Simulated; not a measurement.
# PH₂+ (triplet): correlated methods under varied settings at distance P1–H2 = 2.304 Å

What do other methods and options give for PH₂+ (triplet) at this geometry, and how long do they take?

Computed with an electronic-structure code, Gaussian basis. Level: the settings change from run to run.

20 further runs of the same task are left out: 16 that didn't finish, 4 set aside as unsound or not needed.

### Step 1. The system

The geometry derives from a PBE0/def2-TZVP stationary point (not a proven minimum). One bond is set to the value named and the two fragments are kept rigid.

3 atoms, charge 1, spin multiplicity 3.

Atoms are counted from 1 here; the program's logs count them from 0.

Bond lengths: P1–H3 1.416 Å.

### Step 2. BCCD(T) on ROHF/aug-cc-pVDZ

File in.yaml:

```yaml
crystal:
  periodic: [false, false, false]
  atoms:
    - {symbol: P, position_ang: [0.000000, -0.054923, 0.023753]}
    - {symbol: H, position_ang: [0.000000, 1.058439, -1.993384]}
    - {symbol: H, position_ang: [0.000000, 0.629342, 1.263471]}
basis:
  gaussian: {orbitals: aug-cc-pVDZ}
total_charge: 1
magnetization: {spin_polarized: false, initial_magnetization: 2}
correlation: {method: bccd_t, electrons: outside_noble_gas, diis_vectors: 2}
accuracy: high
scf: {lower_state_search: full}
output: {forces: true}
```

Started as:

```
$ dft run in.yaml --threads 1 --pin off --events-out ev --progress --plain --max-ram 2393MiB
```

Output (excerpt; [...] marks lines left out):

```text
Functional definition: HF
  name "HF"
  cite "Fock, Z. Phys. 61, 126 (1930) doi:10.1007/BF01340294"
  parent pbe
[...]
827 factors; integrals over basis functions are off by at most 4.0e-9 eV
[...]
mean field -9290.94515733 eV, -341.4359369030 hartree, gradient 1.3e-8 eV, S^2 2.000000; 13 other end points of the search recorded, 0 dependent functions left out
[...]
determinant -9290.94515733 eV, -341.4359369030 hartree, with singles and doubles -9294.12840009 eV, -341.5529189169 hartree
determinant -9290.05924435 eV, -341.4033802014 hartree, with singles and doubles -9292.96892990 eV, -341.5103091734 hartree
5 core orbitals not correlated: weight in the atoms' cores, before any rotation towards them, 1.000 or more for the frozen orbitals, at most 0.000 for the correlated occupied ones
reference -9290.94515733 eV, -341.4359369030 hartree; 4, 2 occupied and 36, 38 virtual orbitals, 827 factors
second order -2.20163110 eV of doubles, -0.10009551 eV of singles
cycle   1  -3.24306768 eV  change   -1.4e-1 eV  update   3.7e-2
[...]
cycle  56  -3.21101065 eV  change  -6.5e-11 eV  update  1.6e-10
perturbative correction -0.09978306 eV, -0.0036669598 hartree
[...]
Total energy: -9294.25595104 eV, -341.5576063276 hartree
Atom 0 at     0.000000    -0.054923     0.023753 Å, force     0.000000     0.389266    -2.096556 eV/Å
Atom 1 at     0.000000     1.058439    -1.993384 Å, force    -0.000000    -0.812175     1.696484 eV/Å
Atom 2 at     0.000000     0.629342     1.263471 Å, force    -0.000000     0.422909     0.400072 eV/Å
Dipole moment:     0.000000     0.196666    -0.162524 e Å
```

It took 8.5 s on 1 thread of Arm Neoverse V2, shared host; peak memory 0.27 GiB.

From the report: correlation -3.3108 eV; largest double amplitude 0.13.

### Step 3. BCCD(T) on UHF/cc-pVDZ

File in.yaml:

```yaml
crystal:
  periodic: [false, false, false]
  atoms:
    - {symbol: P, position_ang: [0.000000, -0.054923, 0.023753]}
    - {symbol: H, position_ang: [0.000000, 1.058439, -1.993384]}
    - {symbol: H, position_ang: [0.000000, 0.629342, 1.263471]}
basis:
  gaussian: {orbitals: cc-pVDZ}
total_charge: 1
magnetization: {spin_polarized: true, initial_magnetization: 2}
correlation: {method: bccd_t, electrons: valence}
output: {forces: true}
```

The command is unchanged.

Output (excerpt; [...] marks lines left out):

```text
Functional definition: HF
  name "HF"
  cite "Fock, Z. Phys. 61, 126 (1930) doi:10.1007/BF01340294"
  parent pbe
[...]
281 factors; integrals over basis functions are off by at most 1.4e-3 eV
[...]
mean field -9291.21306637 eV, -341.4457823785 hartree, gradient 2.3e-6 eV, S^2 2.168989; 5 other end points of the search recorded, 0 dependent functions left out
determinant -9291.21306637 eV, -341.4457823785 hartree, with singles and doubles -9293.98025186 eV, -341.5474745696 hartree
determinant -9290.13611115 eV, -341.4062050042 hartree, with singles and doubles -9292.83503598 eV, -341.5053886625 hartree
determinant -9288.58217590 eV, -341.3490989370 hartree, with singles and doubles -9291.12882501 eV, -341.4426865659 hartree
5 core orbitals not correlated: weight in the atoms' cores, before any rotation towards them, 1.000 or more for the frozen orbitals, at most 0.000 for the correlated occupied ones
reference -9291.21306637 eV, -341.4457823785 hartree; 4, 2 occupied and 19, 21 virtual orbitals, 281 factors
second order -1.94598296 eV of doubles, -0.00000000 eV of singles
cycle   1  -2.78295026 eV  change   -1.6e-2 eV  update   1.9e-2
[...]
cycle  17  -2.77777738 eV  change   -1.1e-7 eV  update   2.7e-7
perturbative correction -0.08957662 eV, -0.0032918800 hartree
[...]
Total energy: -9294.08042037 eV, -341.5511556945 hartree
Atom 0 at     0.000000    -0.054923     0.023753 Å, force    -0.000000     0.445569    -2.057953 eV/Å
Atom 1 at     0.000000     1.058439    -1.993384 Å, force     0.000000    -0.827596     1.712417 eV/Å
Atom 2 at     0.000000     0.629342     1.263471 Å, force     0.000000     0.382027     0.345536 eV/Å
Dipole moment:     0.000000     0.207716    -0.134847 e Å
```

Wall time 1.1 s (1 thread of Arm Neoverse V2, shared host).

From the report: ⟨S²⟩ of the determinant 2.169 (pure triplet: 2.00); correlation -2.8674 eV; largest double amplitude 0.13.

### Step 4. CASSCF(4,10)/cc-pVDZ

Changes to in.yaml since step 3:

```diff
@@ -9,4 +9,4 @@
 total_charge: 1
-magnetization: {spin_polarized: true, initial_magnetization: 2}
-correlation: {method: bccd_t, electrons: valence}
-output: {forces: true}
+magnetization: {spin_polarized: false, initial_magnetization: 2}
+correlation: {active_space: {window: {electrons: 4, orbitals: 10}, states: [{multiplicity: 3, weights: [1, 1, 1]}, {multiplicity: 5, weights: [1]}]}}
+scf: {lower_state_search: light}
```

The command is unchanged.

Output (excerpt; [...] marks lines left out):

```text
Functional definition: HF
  name "HF"
  cite "Fock, Z. Phys. 61, 126 (1930) doi:10.1007/BF01340294"
  parent pbe
[...]
491 factors; integrals over basis functions are off by at most 1.4e-7 eV
[...]
mean field -9290.87112421 eV, -341.4332162362 hartree, gradient 1.6e-6 eV, S^2 2.000000; 7 other end points of the search recorded, 0 dependent functions left out
reference -9290.87112421 eV, -341.4332162362 hartree; 9, 7 occupied and 19, 21 virtual orbitals, 491 factors
state -9292.44355315 eV, -341.4910019338 hartree
state -9291.27264756 eV, -341.4479719470 hartree
state -9290.54512759 eV, -341.4212360814 hartree
state -9289.41270579 eV, -341.3796203477 hartree
Total energy: -9290.91850852 eV, -341.4349575775 hartree
```

Wall time 8 s (1 thread of Arm Neoverse V2, shared host).

From the report: 2,025 determinants; active occupations (of the averaged states) 1.52, 1.02, 0.76, 0.67, 0.01, 0.01, 0.01, 0.01, 0.01, 0.00.

### Step 5. CCSDT(Q)/B on ROHF/def2-SVP

File in.yaml:

```yaml
crystal:
  periodic: [false, false, false]
  atoms:
    - {symbol: P, position_ang: [0.000000, -0.054923, 0.023753]}
    - {symbol: H, position_ang: [0.000000, 1.058439, -1.993384]}
    - {symbol: H, position_ang: [0.000000, 0.629342, 1.263471]}
basis:
  gaussian: {orbitals: def2-SVP}
total_charge: 1
magnetization: {spin_polarized: false, initial_magnetization: 2}
correlation: {method: ccsdt_q_b, electrons: outside_noble_gas}
output: {forces: true}
```

Same command.

Output (excerpt; [...] marks lines left out):

```text
Functional definition: HF
  name "HF"
  cite "Fock, Z. Phys. 61, 126 (1930) doi:10.1007/BF01340294"
  parent pbe
[...]
421 factors; integrals over basis functions are off by at most 1.4e-7 eV
[...]
mean field -9287.85851179 eV, -341.3225047718 hartree, gradient 1.2e-6 eV, S^2 2.000000; 8 other end points of the search recorded, 0 dependent functions left out
determinant -9287.85851179 eV, -341.3225047718 hartree, with singles and doubles -9290.94752825 eV, -341.4360240329 hartree
determinant -9286.99094573 eV, -341.2906223070 hartree, with singles and doubles -9289.80909895 eV, -341.3941875276 hartree
5 core orbitals not correlated: weight in the atoms' cores, before any rotation towards them, 1.000 or more for the frozen orbitals, at most 0.000 for the correlated occupied ones
reference -9287.85851179 eV, -341.3225047718 hartree; 4, 2 occupied and 19, 21 virtual orbitals, 421 factors
second order -2.12001543 eV of doubles, -0.09828561 eV of singles
cycle   1  -2.70049829 eV  change   -4.8e-1 eV  update   6.9e-2
[...]
cycle  24  -3.23105104 eV  change    3.2e-7 eV  update   1.8e-7
perturbative correction -0.00398690 eV, -0.0001465160 hartree
[...]
Total energy: -9291.09354973 eV, -341.4413902234 hartree
Atom 0 at     0.000000    -0.054923     0.023753 Å, force     0.000000     0.532336    -1.890802 eV/Å
Atom 1 at     0.000000     1.058439    -1.993384 Å, force    -0.000000    -0.821245     1.680081 eV/Å
Atom 2 at     0.000000     0.629342     1.263471 Å, force     0.000000     0.288909     0.210721 eV/Å
Dipole moment:     0.000000     0.206656    -0.118821 e Å
```

It took 11 s on 1 thread of Arm Neoverse V2, shared host.

From the report: correlation -3.2350 eV; T1 0.103; largest double amplitude 0.16.

### Step 6. CCSDT(Q) on ROHF/6-31++G**

Changes to in.yaml since step 5:

```diff
@@ -7,6 +7,7 @@
 basis:
-  gaussian: {orbitals: def2-SVP}
+  gaussian: {orbitals: "6-31++G**"}
 total_charge: 1
 magnetization: {spin_polarized: false, initial_magnetization: 2}
-correlation: {method: ccsdt_q_b, electrons: outside_noble_gas}
+correlation: {method: ccsdt_q, electrons: valence}
+scf: {lower_state_search: full}
 output: {forces: true}
```

Same command.

Output (excerpt; [...] marks lines left out):

```text
Functional definition: HF
  name "HF"
  cite "Fock, Z. Phys. 61, 126 (1930) doi:10.1007/BF01340294"
  parent pbe
[...]
544 factors; integrals over basis functions are off by at most 2.6e-7 eV
[...]
mean field -9290.31590635 eV, -341.4128123560 hartree, gradient 1.4e-6 eV, S^2 2.000000; 13 other end points of the search recorded, 0 dependent functions left out
[...]
determinant -9290.31590635 eV, -341.4128123560 hartree, with singles and doubles -9293.26590706 eV, -341.5212228827 hartree
determinant -9289.47202452 eV, -341.3818002709 hartree, with singles and doubles -9292.17637175 eV, -341.4811831986 hartree
5 core orbitals not correlated: weight in the atoms' cores, before any rotation towards them, 1.000 or more for the frozen orbitals, at most 0.000 for the correlated occupied ones
reference -9290.31590635 eV, -341.4128123560 hartree; 4, 2 occupied and 26, 28 virtual orbitals, 544 factors
second order -2.02925016 eV of doubles, -0.09454958 eV of singles
cycle   1  -2.57812790 eV  change   -4.5e-1 eV  update   6.8e-2
[...]
cycle  25  -3.09344402 eV  change    1.8e-7 eV  update   1.4e-7
perturbative correction -0.00359572 eV, -0.0001321403 hartree
[...]
Total energy: -9293.41294608 eV, -341.5266264671 hartree
Atom 0 at     0.000000    -0.054923     0.023753 Å, force     0.000000     0.595813    -1.547893 eV/Å
Atom 1 at     0.000000     1.058439    -1.993384 Å, force    -0.000000    -0.758922     1.570484 eV/Å
Atom 2 at     0.000000     0.629342     1.263471 Å, force     0.000000     0.163109    -0.022591 eV/Å
Dipole moment:     0.000000     0.180984    -0.105896 e Å
```

Wall time 22 s (1 thread of Arm Neoverse V2, shared host); peak memory 0.38 GiB.

From the report: correlation -3.0970 eV; T1 0.101; largest double amplitude 0.14.

### Step 7. The runs in one table

Where basis and cores are those of an earlier FCI/cc-pVDZ run (-9294.1226 eV), and the state is the same kind, the miss against it is given.

```
                                        level         correlated  functions  energy (eV)  from FCI (meV)   time
                  BCCD(T) on ROHF/aug-cc-pVDZ  outside noble gas         45   -9294.2560                  8.5 s
                       BCCD(T) on UHF/cc-pVDZ            valence         28   -9294.0804            42.2  1.1 s
CASSCF(4,10)/cc-pVDZ (mean of several states)                            28   -9290.9185                    8 s
                  CCSDT(Q)/B on ROHF/def2-SVP  outside noble gas         28   -9291.0935                   11 s
                   CCSDT(Q) on ROHF/6-31++G**            valence         35   -9293.4129                   22 s
```

### Step 8. Results

| quantity | value |
| --- | --- |
| runs | 5 |
| quickest | BCCD(T) on UHF/cc-pVDZ, 1.1 s |
| slowest | CCSDT(Q) on ROHF/6-31++G**, 22 s |

**Reading.** Total energies in different bases, with other cores or another treatment of relativity can't be set against each other. CCSDT(Q) on ROHF/6-31++G** took 20 times as long as BCCD(T) on UHF/cc-pVDZ; the jobs differ in more than the method.
